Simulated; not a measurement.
# AlN (singlet): wB97M-V, B2PLYP over a scan of the distance Al1–N2, 6-31G

Aim: run AlN (singlet) with these functionals over a scan of the distance Al1–N2, and hold them against the top wave-function level at the same points.

The runs use an electronic-structure code, Gaussian basis; 6-31G, all electrons in the functionals, frozen cores in the correlation of double hybrids and RPA.

The runs, in order: wB97M-V, B2PLYP, at 1.320 Å; 1.478 Å; 1.668 Å; 1.806 Å; 2.063 Å; 2.288 Å; 2.710 Å; 3.015 Å; 3.703 Å; 4.546 Å; 5.583 Å.

22 further runs of the same task are left out: 3 for a known fault of the program, 15 that didn't finish, 4 set aside as unsound or not needed.

### Step 1. The geometry

The geometry derives from a PBE0/def2-TZVP stationary point (not a proven minimum). One bond is set to the value named and the two fragments are kept rigid.

2 atoms, charge 0, spin multiplicity 1.

Atoms are counted from 1 here; the program's logs count them from 0.

Bond lengths: Al1–N2 1.668 Å.

No dispersion term is added; wB97M-V holds VV10 nonlocal correlation.

The geometry shown and the zero of energy belong to the point 1.668 Å. The yardstick, FCI, and other wave-function levels (R restricted, U unrestricted, valence and pair active spaces) come from earlier runs.

### Step 2. wB97M-V, 1.320 Å

The input, in.yaml:

```yaml
crystal:
  periodic: [false, false, false]
  atoms:
    - {symbol: Al, position_ang: [0.000000, 0.000000, 0.000000]}
    - {symbol: N, position_ang: [0.000000, 0.000000, 1.320000]}
basis:
  gaussian: {orbitals: 6-31G}
magnetization: {spin_polarized: true, initial_magnetization: 0}
hamiltonian: {xc: {name: wB97M-V}}
output: {orbitals: {seedname: orbitals}}
```

Started as:

```console
$ dft run in.yaml --threads 1 --pin off --events-out ev --progress --plain --max-ram 2393MiB
```

What it wrote, shortened:

```text
Functional definition: wB97M-V
  name "wB97M-V"
  cite "Mardirossian & Head-Gordon, J. Chem. Phys. 144, 214110 (2016) doi:10.1063/1.4952647"
  cite "Becke, J. Chem. Phys. 107, 8554 (1997) doi:10.1063/1.475007"
  cite "Vydrov & Van Voorhis, J. Chem. Phys. 133, 244103 (2010) doi:10.1063/1.3521275"
  # Of w^i u^j: cxij and so on, Table III.
[...]
  gx(w, u) = 1 - cx + cx01*u + cx10*w
  gss(w, u) = css00 + css04*u^4 + css10*w + css20*w^2 + css43*w^4*u^3
  gos(w, u) = cos00 + cos10*w + (cos20 + cos21*u)*w^2 + (cos60 + cos61*u)*w^6
[...]
      + integral(e_c_pw_mod_opposite_spin*gos(b97_w_opposite, b97_u_opposite)) + vv10(b, c)
275 factors; integrals over basis functions are off by at most 1.0e-4 eV
108 factors; integrals over basis functions are off by at most 1.7e-6 eV
[...]
mean field -8075.38173181 eV, -296.7648049537 hartree, gradient 5.4e-5 eV, S^2 0.657322; 3 other end points of the search recorded, 0 dependent functions left out
reference -8075.38176891 eV, -296.7648063171 hartree; 10, 10 occupied and 12, 12 virtual orbitals, 275 factors
Total energy: -8075.38176891 eV, -296.7648063171 hartree
```

Wall time 3.5 s (1 thread of AMD EPYC 7B13, shared host).

From the report: ⟨S²⟩ of the determinant 0.657 (pure singlet: 0.00). The determinant is far from a pure spin state, so its energy mixes those of several spin states (harmless only where they are near-degenerate, as at dissociation).

### Step 3. wB97M-V, 1.478 Å

The input, in.yaml:

```yaml
crystal:
  periodic: [false, false, false]
  atoms:
    - {symbol: Al, position_ang: [0.000000, 0.000000, 0.000000]}
    - {symbol: N, position_ang: [0.000000, 0.000000, 1.478000]}
basis:
  gaussian: {orbitals: 6-31G}
magnetization: {spin_polarized: true, initial_magnetization: 0}
hamiltonian: {xc: {name: wB97M-V}}
output: {forces: true, orbitals: {seedname: orbitals}}
```

The command is unchanged.

What it wrote, shortened:

```text
Functional definition: wB97M-V
  name "wB97M-V"
  cite "Mardirossian & Head-Gordon, J. Chem. Phys. 144, 214110 (2016) doi:10.1063/1.4952647"
  cite "Becke, J. Chem. Phys. 107, 8554 (1997) doi:10.1063/1.475007"
  cite "Vydrov & Van Voorhis, J. Chem. Phys. 133, 244103 (2010) doi:10.1063/1.3521275"
  # Of w^i u^j: cxij and so on, Table III.
[...]
  gx(w, u) = 1 - cx + cx01*u + cx10*w
  gss(w, u) = css00 + css04*u^4 + css10*w + css20*w^2 + css43*w^4*u^3
  gos(w, u) = cos00 + cos10*w + (cos20 + cos21*u)*w^2 + (cos60 + cos61*u)*w^6
[...]
      + integral(e_c_pw_mod_opposite_spin*gos(b97_w_opposite, b97_u_opposite)) + vv10(b, c)
273 factors; integrals over basis functions are off by at most 1.0e-4 eV
108 factors; integrals over basis functions are off by at most 1.8e-6 eV
[...]
mean field -8078.60534441 eV, -296.8832705317 hartree, gradient 1.5e-5 eV, S^2 0.627015; 4 other end points of the search recorded, 0 dependent functions left out
[...]
reference -8078.60538035 eV, -296.8832718526 hartree; 10, 10 occupied and 12, 12 virtual orbitals, 273 factors
Total energy: -8078.60538035 eV, -296.8832718526 hartree
Atom 0 at     0.000000     0.000000     0.000000 Å, force    -0.000000    -0.000000   -11.896382 eV/Å
Atom 1 at     0.000000     0.000000     1.478000 Å, force    -0.000000    -0.000000    11.896382 eV/Å
Dipole moment:     0.000000     0.000000    -0.785697 e Å
```

Wall time 6 s (1 thread of AMD EPYC 7B13, shared host).

From the report: ⟨S²⟩ of the determinant 0.627 (pure singlet: 0.00). The determinant is far from a pure spin state, so its energy mixes those of several spin states (harmless only where they are near-degenerate, as at dissociation).

### Step 4. wB97M-V, 1.668 Å

The input, in.yaml:

```yaml
crystal:
  periodic: [false, false, false]
  atoms:
    - {symbol: Al, position_ang: [0.000000, 0.000000, 0.000000]}
    - {symbol: N, position_ang: [0.000000, 0.000000, 1.668087]}
basis:
  gaussian: {orbitals: 6-31G}
magnetization: {spin_polarized: true, initial_magnetization: 0}
hamiltonian: {xc: {name: wB97M-V}}
output: {orbitals: {seedname: orbitals}}
```

The command is unchanged.

What it wrote, shortened:

```text
Functional definition: wB97M-V
  name "wB97M-V"
  cite "Mardirossian & Head-Gordon, J. Chem. Phys. 144, 214110 (2016) doi:10.1063/1.4952647"
  cite "Becke, J. Chem. Phys. 107, 8554 (1997) doi:10.1063/1.475007"
  cite "Vydrov & Van Voorhis, J. Chem. Phys. 133, 244103 (2010) doi:10.1063/1.3521275"
  # Of w^i u^j: cxij and so on, Table III.
[...]
  gx(w, u) = 1 - cx + cx01*u + cx10*w
  gss(w, u) = css00 + css04*u^4 + css10*w + css20*w^2 + css43*w^4*u^3
  gos(w, u) = cos00 + cos10*w + (cos20 + cos21*u)*w^2 + (cos60 + cos61*u)*w^6
[...]
      + integral(e_c_pw_mod_opposite_spin*gos(b97_w_opposite, b97_u_opposite)) + vv10(b, c)
271 factors; integrals over basis functions are off by at most 1.1e-4 eV
108 factors; integrals over basis functions are off by at most 1.8e-6 eV
[...]
mean field -8080.09555828 eV, -296.9380348814 hartree, gradient 1.8e-6 eV, S^2 1.009601; 9 other end points of the search recorded, 0 dependent functions left out
reference -8080.09559308 eV, -296.9380361601 hartree; 10, 10 occupied and 12, 12 virtual orbitals, 271 factors
Total energy: -8080.09559308 eV, -296.9380361601 hartree
```

Run time: 12 s. Hardware: 1 thread of AMD EPYC 7B13, shared host.

From the report: ⟨S²⟩ of the determinant 1.010 (pure singlet: 0.00). The determinant is far from a pure spin state, so its energy mixes those of several spin states (harmless only where they are near-degenerate, as at dissociation).

### Step 5. wB97M-V, 1.806 Å

The input, in.yaml:

```yaml
crystal:
  periodic: [false, false, false]
  atoms:
    - {symbol: Al, position_ang: [0.000000, 0.000000, 0.000000]}
    - {symbol: N, position_ang: [0.000000, 0.000000, 1.806000]}
basis:
  gaussian: {orbitals: 6-31G}
magnetization: {spin_polarized: true, initial_magnetization: 0}
hamiltonian: {xc: {name: wB97M-V}}
output: {forces: true, orbitals: {seedname: orbitals}}
```

Launched as before.

What it wrote, shortened:

```text
Functional definition: wB97M-V
  name "wB97M-V"
  cite "Mardirossian & Head-Gordon, J. Chem. Phys. 144, 214110 (2016) doi:10.1063/1.4952647"
  cite "Becke, J. Chem. Phys. 107, 8554 (1997) doi:10.1063/1.475007"
  cite "Vydrov & Van Voorhis, J. Chem. Phys. 133, 244103 (2010) doi:10.1063/1.3521275"
  # Of w^i u^j: cxij and so on, Table III.
[...]
  gx(w, u) = 1 - cx + cx01*u + cx10*w
  gss(w, u) = css00 + css04*u^4 + css10*w + css20*w^2 + css43*w^4*u^3
  gos(w, u) = cos00 + cos10*w + (cos20 + cos21*u)*w^2 + (cos60 + cos61*u)*w^6
[...]
      + integral(e_c_pw_mod_opposite_spin*gos(b97_w_opposite, b97_u_opposite)) + vv10(b, c)
270 factors; integrals over basis functions are off by at most 1.1e-4 eV
108 factors; integrals over basis functions are off by at most 2.1e-6 eV
[...]
mean field -8080.45250445 eV, -296.9511524110 hartree, gradient 2.2e-6 eV, S^2 1.010274; 10 other end points of the search recorded, 0 dependent functions left out
[...]
reference -8080.45253833 eV, -296.9511536562 hartree; 10, 10 occupied and 12, 12 virtual orbitals, 270 factors
Total energy: -8080.45253833 eV, -296.9511536562 hartree
Atom 0 at     0.000000     0.000000     0.000000 Å, force    -0.000000     0.000000    -0.782298 eV/Å
Atom 1 at     0.000000     0.000000     1.806000 Å, force     0.000000     0.000000     0.782298 eV/Å
Dipole moment:     0.000000     0.000000    -0.629031 e Å
```

Wall time 9.5 s (1 thread of AMD EPYC 7B13, shared host).

From the report: ⟨S²⟩ of the determinant 1.010 (pure singlet: 0.00). The determinant is far from a pure spin state, so its energy mixes those of several spin states (harmless only where they are near-degenerate, as at dissociation).

From 1.668 Å: -8.2 kcal/mol.

### Step 6. wB97M-V, 2.063 Å

in.yaml, as its differences from that of step 5:

```diff
@@ -4,3 +4,3 @@
     - {symbol: Al, position_ang: [0.000000, 0.000000, 0.000000]}
-    - {symbol: N, position_ang: [0.000000, 0.000000, 1.806000]}
+    - {symbol: N, position_ang: [0.000000, 0.000000, 2.063000]}
 basis:
```

The command is unchanged.

What it wrote, shortened:

```text
Functional definition: wB97M-V
  name "wB97M-V"
  cite "Mardirossian & Head-Gordon, J. Chem. Phys. 144, 214110 (2016) doi:10.1063/1.4952647"
  cite "Becke, J. Chem. Phys. 107, 8554 (1997) doi:10.1063/1.475007"
  cite "Vydrov & Van Voorhis, J. Chem. Phys. 133, 244103 (2010) doi:10.1063/1.3521275"
  # Of w^i u^j: cxij and so on, Table III.
[...]
  gx(w, u) = 1 - cx + cx01*u + cx10*w
  gss(w, u) = css00 + css04*u^4 + css10*w + css20*w^2 + css43*w^4*u^3
  gos(w, u) = cos00 + cos10*w + (cos20 + cos21*u)*w^2 + (cos60 + cos61*u)*w^6
[...]
      + integral(e_c_pw_mod_opposite_spin*gos(b97_w_opposite, b97_u_opposite)) + vv10(b, c)
270 factors; integrals over basis functions are off by at most 1.1e-4 eV
108 factors; integrals over basis functions are off by at most 2.5e-6 eV
[...]
mean field -8080.49760567 eV, -296.9528098505 hartree, gradient 2.6e-6 eV, S^2 1.000000; 6 other end points of the search recorded, 0 dependent functions left out
[...]
reference -8080.49763725 eV, -296.9528110108 hartree; 10, 10 occupied and 12, 12 virtual orbitals, 270 factors
Total energy: -8080.49763725 eV, -296.9528110108 hartree
Atom 0 at     0.000000     0.000000     0.000000 Å, force    -0.000000     0.000000     0.693324 eV/Å
Atom 1 at     0.000000     0.000000     2.063000 Å, force    -0.000000    -0.000000    -0.693324 eV/Å
Dipole moment:     0.000000     0.000000    -0.434631 e Å
```

Run time: 7 s. Hardware: 1 thread of AMD EPYC 7B13, shared host.

From the report: ⟨S²⟩ of the determinant 1.000 (pure singlet: 0.00). The determinant is far from a pure spin state, so its energy mixes those of several spin states (harmless only where they are near-degenerate, as at dissociation).

From 1.668 Å: -9.3 kcal/mol.

### Step 7. wB97M-V, 2.288 Å

in.yaml, as its differences from that of step 6:

```diff
@@ -4,3 +4,3 @@
     - {symbol: Al, position_ang: [0.000000, 0.000000, 0.000000]}
-    - {symbol: N, position_ang: [0.000000, 0.000000, 2.063000]}
+    - {symbol: N, position_ang: [0.000000, 0.000000, 2.288000]}
 basis:
```

Launched as before.

What it wrote, shortened:

```text
Functional definition: wB97M-V
  name "wB97M-V"
  cite "Mardirossian & Head-Gordon, J. Chem. Phys. 144, 214110 (2016) doi:10.1063/1.4952647"
  cite "Becke, J. Chem. Phys. 107, 8554 (1997) doi:10.1063/1.475007"
  cite "Vydrov & Van Voorhis, J. Chem. Phys. 133, 244103 (2010) doi:10.1063/1.3521275"
  # Of w^i u^j: cxij and so on, Table III.
[...]
  gx(w, u) = 1 - cx + cx01*u + cx10*w
  gss(w, u) = css00 + css04*u^4 + css10*w + css20*w^2 + css43*w^4*u^3
  gos(w, u) = cos00 + cos10*w + (cos20 + cos21*u)*w^2 + (cos60 + cos61*u)*w^6
[...]
      + integral(e_c_pw_mod_opposite_spin*gos(b97_w_opposite, b97_u_opposite)) + vv10(b, c)
270 factors; integrals over basis functions are off by at most 1.5e-4 eV
108 factors; integrals over basis functions are off by at most 2.6e-6 eV
[...]
mean field -8080.16874867 eV, -296.9407245787 hartree, gradient 6.4e-6 eV, S^2 1.000000; 6 other end points of the search recorded, 0 dependent functions left out
[...]
reference -8080.16878019 eV, -296.9407257368 hartree; 10, 10 occupied and 12, 12 virtual orbitals, 270 factors
Total energy: -8080.16878019 eV, -296.9407257368 hartree
Atom 0 at     0.000000     0.000000     0.000000 Å, force     0.000000    -0.000000     1.994600 eV/Å
Atom 1 at     0.000000     0.000000     2.288000 Å, force    -0.000000    -0.000000    -1.994600 eV/Å
Dipole moment:    -0.000000     0.000000    -0.595448 e Å
```

Wall time 6.5 s (1 thread of AMD EPYC 7B13, shared host).

From the report: ⟨S²⟩ of the determinant 1.000 (pure singlet: 0.00). The determinant is far from a pure spin state, so its energy mixes those of several spin states (harmless only where they are near-degenerate, as at dissociation).

From 1.668 Å: -1.7 kcal/mol.

### Step 8. wB97M-V, 2.710 Å

in.yaml, as its differences from that of step 7:

```diff
@@ -4,3 +4,3 @@
     - {symbol: Al, position_ang: [0.000000, 0.000000, 0.000000]}
-    - {symbol: N, position_ang: [0.000000, 0.000000, 2.288000]}
+    - {symbol: N, position_ang: [0.000000, 0.000000, 2.710000]}
 basis:
```

Same command.

What it wrote, shortened:

```text
Functional definition: wB97M-V
  name "wB97M-V"
  cite "Mardirossian & Head-Gordon, J. Chem. Phys. 144, 214110 (2016) doi:10.1063/1.4952647"
  cite "Becke, J. Chem. Phys. 107, 8554 (1997) doi:10.1063/1.475007"
  cite "Vydrov & Van Voorhis, J. Chem. Phys. 133, 244103 (2010) doi:10.1063/1.3521275"
  # Of w^i u^j: cxij and so on, Table III.
[...]
  gx(w, u) = 1 - cx + cx01*u + cx10*w
  gss(w, u) = css00 + css04*u^4 + css10*w + css20*w^2 + css43*w^4*u^3
  gos(w, u) = cos00 + cos10*w + (cos20 + cos21*u)*w^2 + (cos60 + cos61*u)*w^6
[...]
      + integral(e_c_pw_mod_opposite_spin*gos(b97_w_opposite, b97_u_opposite)) + vv10(b, c)
270 factors; integrals over basis functions are off by at most 1.6e-4 eV
108 factors; integrals over basis functions are off by at most 2.6e-6 eV
[...]
mean field -8079.21469695 eV, -296.9056638245 hartree, gradient 1.9e-5 eV, S^2 1.000000; 7 other end points of the search recorded, 0 dependent functions left out
[...]
reference -8079.21473115 eV, -296.9056650812 hartree; 10, 10 occupied and 12, 12 virtual orbitals, 270 factors
Total energy: -8079.21473115 eV, -296.9056650812 hartree
Atom 0 at     0.000000     0.000000     0.000000 Å, force     0.000000    -0.000000     2.278863 eV/Å
Atom 1 at     0.000000     0.000000     2.710000 Å, force    -0.000000     0.000000    -2.278863 eV/Å
Dipole moment:    -0.000000    -0.000000    -0.885316 e Å
```

Run time: 6.5 s. Hardware: 1 thread of AMD EPYC 7B13, shared host.

From the report: ⟨S²⟩ of the determinant 1.000 (pure singlet: 0.00). The determinant is far from a pure spin state, so its energy mixes those of several spin states (harmless only where they are near-degenerate, as at dissociation).

From 1.668 Å: +20.3 kcal/mol.

### Step 9. wB97M-V, 3.015 Å

in.yaml, as its differences from that of step 8:

```diff
@@ -4,3 +4,3 @@
     - {symbol: Al, position_ang: [0.000000, 0.000000, 0.000000]}
-    - {symbol: N, position_ang: [0.000000, 0.000000, 2.710000]}
+    - {symbol: N, position_ang: [0.000000, 0.000000, 3.015000]}
 basis:
```

Launched as before.

What it wrote, shortened:

```text
Functional definition: wB97M-V
  name "wB97M-V"
  cite "Mardirossian & Head-Gordon, J. Chem. Phys. 144, 214110 (2016) doi:10.1063/1.4952647"
  cite "Becke, J. Chem. Phys. 107, 8554 (1997) doi:10.1063/1.475007"
  cite "Vydrov & Van Voorhis, J. Chem. Phys. 133, 244103 (2010) doi:10.1063/1.3521275"
  # Of w^i u^j: cxij and so on, Table III.
[...]
  gx(w, u) = 1 - cx + cx01*u + cx10*w
  gss(w, u) = css00 + css04*u^4 + css10*w + css20*w^2 + css43*w^4*u^3
  gos(w, u) = cos00 + cos10*w + (cos20 + cos21*u)*w^2 + (cos60 + cos61*u)*w^6
[...]
      + integral(e_c_pw_mod_opposite_spin*gos(b97_w_opposite, b97_u_opposite)) + vv10(b, c)
270 factors; integrals over basis functions are off by at most 2.0e-4 eV
108 factors; integrals over basis functions are off by at most 3.0e-6 eV
[...]
mean field -8078.55786021 eV, -296.8815255196 hartree, gradient 1.0e-6 eV, S^2 1.000000; 7 other end points of the search recorded, 0 dependent functions left out
[...]
reference -8078.55789479 eV, -296.8815267902 hartree; 10, 10 occupied and 12, 12 virtual orbitals, 270 factors
Total energy: -8078.55789479 eV, -296.8815267902 hartree
Atom 0 at     0.000000     0.000000     0.000000 Å, force     0.000000     0.000000     2.011702 eV/Å
Atom 1 at     0.000000     0.000000     3.015000 Å, force    -0.000000    -0.000000    -2.011702 eV/Å
Dipole moment:    -0.000000     0.000000    -1.071984 e Å
```

Run time: 7 s. Hardware: 1 thread of AMD EPYC 7B13, shared host.

From the report: ⟨S²⟩ of the determinant 1.000 (pure singlet: 0.00). The determinant is far from a pure spin state, so its energy mixes those of several spin states (harmless only where they are near-degenerate, as at dissociation).

From 1.668 Å: +35.5 kcal/mol.

### Step 10. wB97M-V, 3.703 Å

in.yaml, as its differences from that of step 9:

```diff
@@ -4,3 +4,3 @@
     - {symbol: Al, position_ang: [0.000000, 0.000000, 0.000000]}
-    - {symbol: N, position_ang: [0.000000, 0.000000, 3.015000]}
+    - {symbol: N, position_ang: [0.000000, 0.000000, 3.703000]}
 basis:
```

Launched as before.

What it wrote, shortened:

```text
Functional definition: wB97M-V
  name "wB97M-V"
  cite "Mardirossian & Head-Gordon, J. Chem. Phys. 144, 214110 (2016) doi:10.1063/1.4952647"
  cite "Becke, J. Chem. Phys. 107, 8554 (1997) doi:10.1063/1.475007"
  cite "Vydrov & Van Voorhis, J. Chem. Phys. 133, 244103 (2010) doi:10.1063/1.3521275"
  # Of w^i u^j: cxij and so on, Table III.
[...]
  gx(w, u) = 1 - cx + cx01*u + cx10*w
  gss(w, u) = css00 + css04*u^4 + css10*w + css20*w^2 + css43*w^4*u^3
  gos(w, u) = cos00 + cos10*w + (cos20 + cos21*u)*w^2 + (cos60 + cos61*u)*w^6
[...]
      + integral(e_c_pw_mod_opposite_spin*gos(b97_w_opposite, b97_u_opposite)) + vv10(b, c)
270 factors; integrals over basis functions are off by at most 2.1e-4 eV
108 factors; integrals over basis functions are off by at most 2.9e-6 eV
[...]
mean field -8077.79069431 eV, -296.8533326927 hartree, gradient 1.6e-7 eV, S^2 1.708133; 15 other end points of the search recorded, 0 dependent functions left out
[...]
reference -8077.79072831 eV, -296.8533339422 hartree; 10, 10 occupied and 12, 12 virtual orbitals, 270 factors
Total energy: -8077.79072831 eV, -296.8533339422 hartree
Atom 0 at     0.000000     0.000000     0.000000 Å, force    -0.000000     0.000000     0.573421 eV/Å
Atom 1 at     0.000000     0.000000     3.703000 Å, force    -0.000000     0.000000    -0.573421 eV/Å
Dipole moment:     0.000000     0.000000    -0.608423 e Å
```

It took 18 s on 1 thread of AMD EPYC 7B13, shared host.

From the report: ⟨S²⟩ of the determinant 1.708 (pure singlet: 0.00). The determinant is far from a pure spin state, so its energy mixes those of several spin states (harmless only where they are near-degenerate, as at dissociation).

From 1.668 Å: +53.2 kcal/mol.

### Step 11. wB97M-V, 4.546 Å

The input, in.yaml:

```yaml
crystal:
  periodic: [false, false, false]
  atoms:
    - {symbol: Al, position_ang: [0.000000, 0.000000, 0.000000]}
    - {symbol: N, position_ang: [0.000000, 0.000000, 4.546000]}
basis:
  gaussian: {orbitals: 6-31G}
magnetization: {spin_polarized: true, initial_magnetization: 0}
hamiltonian: {xc: {name: wB97M-V}}
output: {orbitals: {seedname: orbitals}}
```

Launched as before.

What it wrote, shortened:

```text
Functional definition: wB97M-V
  name "wB97M-V"
  cite "Mardirossian & Head-Gordon, J. Chem. Phys. 144, 214110 (2016) doi:10.1063/1.4952647"
  cite "Becke, J. Chem. Phys. 107, 8554 (1997) doi:10.1063/1.475007"
  cite "Vydrov & Van Voorhis, J. Chem. Phys. 133, 244103 (2010) doi:10.1063/1.3521275"
  # Of w^i u^j: cxij and so on, Table III.
[...]
  gx(w, u) = 1 - cx + cx01*u + cx10*w
  gss(w, u) = css00 + css04*u^4 + css10*w + css20*w^2 + css43*w^4*u^3
  gos(w, u) = cos00 + cos10*w + (cos20 + cos21*u)*w^2 + (cos60 + cos61*u)*w^6
[...]
      + integral(e_c_pw_mod_opposite_spin*gos(b97_w_opposite, b97_u_opposite)) + vv10(b, c)
270 factors; integrals over basis functions are off by at most 3.2e-4 eV
108 factors; integrals over basis functions are off by at most 3.8e-6 eV
[...]
mean field -8077.52377503 eV, -296.8435235901 hartree, gradient 7.5e-7 eV, S^2 1.943166; 10 other end points of the search recorded, 0 dependent functions left out
reference -8077.52380819 eV, -296.8435248088 hartree; 10, 10 occupied and 12, 12 virtual orbitals, 270 factors
Total energy: -8077.52380819 eV, -296.8435248088 hartree
```

Run time: 20 s. Hardware: 1 thread of AMD EPYC 7B13, shared host.

From the report: ⟨S²⟩ of the determinant 1.943 (pure singlet: 0.00). The determinant is far from a pure spin state, so its energy mixes those of several spin states (harmless only where they are near-degenerate, as at dissociation).

From 1.668 Å: +59.3 kcal/mol.

(Continued in part 2 of 2.)
